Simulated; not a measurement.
Rutile CrO₂, treated with r²SCAN+rVV10 (PAW).

Run with plane-wave cutoff 560 eV, 12×12×18 k mesh (along the axes of the cell as run), Fermi–Dirac smearing 0.05 eV, spin-polarised with parallel moments, scalar-relativistic PAW data made under PBE.

Shape and atoms are relaxed at each volume.

Pressure at four volumes; x = ln(V/9.348 Å³). One pressure is withheld.

| V (Å³/atom) | x | P (GPa) |
|---|---|---|
| 8.974 | -0.0408 | 11.72 |
| 9.348 | 0.0000 | 0.00 |
| 9.535 | 0.0198 | -4.90 |
| 9.722 | 0.0392 | ? |

Task: Pass a parabola P(x) through the three rows shown, estimate the bulk modulus and its pressure derivative near zero pressure, and predict the withheld pressure.

Result: Slopes between the rows: (0.00 − (11.72))/(0.0000 − (-0.0408)) = -287.25 and (-4.90 − (0.00))/(0.0198 − (0.0000)) = -247.47 GPa. Their difference over the span 0.0606 is c = 39.78/0.0606 = 656.4 GPa, so P(x) = 11.72 + (-287.25)(x − (-0.0408)) + 656.4 (x − (-0.0408))(x − (0.0000)). At the middle row B = −dP/dx = −[-287.25 + 656.4 × 0.0408] = 260.5 GPa, and B′ = dB/dP = 2c/B = 5.0. At x = 0.0392 the parabola gives -9.20 GPa; the run gives -9.24 GPa. The Birch–Murnaghan fit to the energies at all volumes has B0 = 260 GPa and B′ = 4.9.

Measured, for comparison: bulk modulus 242 ± 2 GPa (temperature not stated, no zero-point or thermal correction, equation of state from high-pressure X-ray diffraction; as tabulated in Datta et al. (2023), arXiv:2307.04584). Computed (rounded) less measured: bulk modulus +7 %. A static lattice is as a rule a little smaller and stiffer than an uncorrected measurement, which narrows the difference in the bulk modulus and would widen misses of the other sign.

Note: the bulk modulus comes from volumes at which shape and atoms were relaxed.

The program is a code for electronic structure.
